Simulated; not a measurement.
System: LiTaO3 (R3c, No. 161). Method: r²SCAN0 (plane waves, PAW).

Numerical settings: plane-wave cutoff 520 eV, 6×6×6 k mesh, Fermi–Dirac smearing 0.01 eV, scalar-relativistic PAW data made under PBE.

Cell (measured lattice):

Space group R3c, hexagonal axes (No. 161); a = b = 5.154 Å, c = 13.783 Å, α = β = 90.00°, γ = 120.00°

```csv
atom,site,symmetry,x,y,z
Li,6a,3.,0.0000,0.0000,0.2192
Ta,6a,3.,0.0000,0.0000,0.4991
O,18b,1,0.0100,0.3828,0.2635
```
(The calculation used a cell of 10 atoms; values per cell refer to that cell.)

Q: Estimate the band gap and smallest direct gap on the k points sampled that the calculation returns.

A: 
- band gap = 6.52 eV
- smallest direct gap on the k points sampled = 6.55 eV

Measured, for comparison: band gap 3.93 eV (temperature not stated, not corrected to a static lattice, experimental column, as cited; as tabulated in Simsek et al. (2012), arXiv:1204.4024).

Note: cell and atoms aren't relaxed at this level (largest force component 0.15 eV/Å, pressure -4.4 GPa).

Spin–orbit coupling is not included.

It cost around 9 core-minutes (rough) of CPU time.
